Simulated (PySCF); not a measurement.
# Computed and published core binding energies of `N`

The experiment to reproduce (core binding energies): N 1s of N1 405.52 eV [2]; N 1s of N1 405.52 eV [3]; N 1s of N1 405.52 eV [4]; N 1s of N1 405.56 eV [5]; N 1s of N1 405.56 eV [6]; N 1s of N1 405.57 eV [7]. Sources and the comparison follow the method.

Compound: NH3.
Atom-mapped SMILES: `[NH3:1]`

Structure used (PBE0-D3(BJ)/def2-TZVP), in Å, numbered top down from 1:
```
atom  x, y, z in Å
N1    -0.2320    0.1094   -0.0961
H2     0.3618   -0.1558   -0.8722
H3     0.3013    0.7472    0.4819
H4    -0.3931   -0.7257    0.4534
```

Theory: delta-SCF UKS SCAN, pcX-3 on the ionised atom, pcseg-2 elsewhere, spin-free X2C in PySCF. Binding energies are ΔSCF values: E(core-ionised, relaxed orbitals) − E(ground state) at a fixed geometry, referred to the vacuum level.

| atom | environment | level | this calculation (eV) | reference (eV) | difference (eV) | source |
| --- | --- | --- | --- | --- | --- | --- |
| N1 | ammonia nitrogen | N 1s | 405.51 | 405.49 | +0.02 | [1] |
| N1 | ammonia nitrogen | N 1s | 405.51 | 405.52 | -0.01 | [2] |
| N1 | ammonia nitrogen | N 1s | 405.51 | 405.52 | -0.01 | [3] |
| N1 | ammonia nitrogen | N 1s | 405.51 | 405.52 | -0.01 | [4] |
| N1 | ammonia nitrogen | N 1s | 405.51 | 405.56 | -0.05 | [5] |
| N1 | ammonia nitrogen | N 1s | 405.51 | 405.56 | -0.05 | [6] |
| N1 | ammonia nitrogen | N 1s | 405.51 | 405.57 | -0.06 | [7] |
| N1 | ammonia nitrogen | N 1s | 405.51 | 405.63 | -0.12 | [8] |
| N1 | ammonia nitrogen | N 1s | 405.51 | 405.67 | -0.16 | [9] |
| N1 | ammonia nitrogen | N 1s | 405.51 | 407.27 | -1.76 | [10] |

[1] computed, CVS-FCI/ACVQZ, gas; Reference energies for non-relativistic core ionization potentials, arXiv:2604.05920 Note: vertical, non-relativistic; basis ACVQZ (aug-cc-pCVXZ family as the paper defines it).
[2] measured, gas; Arias-Martinez, Cunha, Oosterbaan, Lee, Head-Gordon, Phys. Chem. Chem. Phys. 2022, 24, 20728 (arXiv:2204.13056)
[3] measured, gas; CORE65 (Golze, Keller, Rinke, J. Phys. Chem. Lett. 2020, 11, 1840), as tabulated in Jana, Herbert, J. Chem. Phys. 2023, 158, 094111, SI
[4] measured, gas; Reference energies for non-relativistic core ionization potentials, arXiv:2604.05920
[5] measured, gas; Chong, Molecules 2021, 26, 1947 (electron spectra of vapor-phase indole and four azaindoles)
[6] measured, gas; Zheng, Zhang, Jin, Southworth, Cheng, Phys. Chem. Chem. Phys. 2022, 24, 13587
[7] measured, gas; Besley, J. Chem. Theory Comput. 2021, 17, 3644 (DFT calculations of core-electron binding energies at the K-edge of heavier elements)
[8] computed, CVS-FCI/ACVTZ, gas; Reference energies for non-relativistic core ionization potentials, arXiv:2604.05920 Note: vertical, non-relativistic; basis ACVTZ (aug-cc-pCVXZ family as the paper defines it).
[9] computed, CVS-ΔCCSD(T)+ΔCVS, SFX2C-1e, CBS(cc-pCVXZ, X=T,Q,5), gas; Zheng, Zhang, Jin, Southworth, Cheng, Phys. Chem. Chem. Phys. 2022, 24, 13587
[10] computed, CVS-FCI/ACVDZ, gas; Reference energies for non-relativistic core ionization potentials, arXiv:2604.05920 Note: vertical, non-relativistic; basis ACVDZ (aug-cc-pCVXZ family as the paper defines it).

Q: How well does this level of theory reproduce the measurements here?

A: Over the 3 different measured values (1 distinct line) the mean signed difference is -0.04 eV, the mean unsigned one 0.04 eV and the largest 0.06 eV; the computed references in the table aren't counted. The calculation is vertical and has no vibrational structure, and measured positions depend on the energy calibration.

Geometry: PBE0-D3(BJ)/def2-TZVP; no solvent, vibrations or thermal averaging.

Time and hardware: the PySCF run behind this (4 atoms in its input) took 1.8 s of wall time on one thread of Arm Neoverse V1, with a peak memory of 0.35 GiB. The host was shared, so the time is rough.
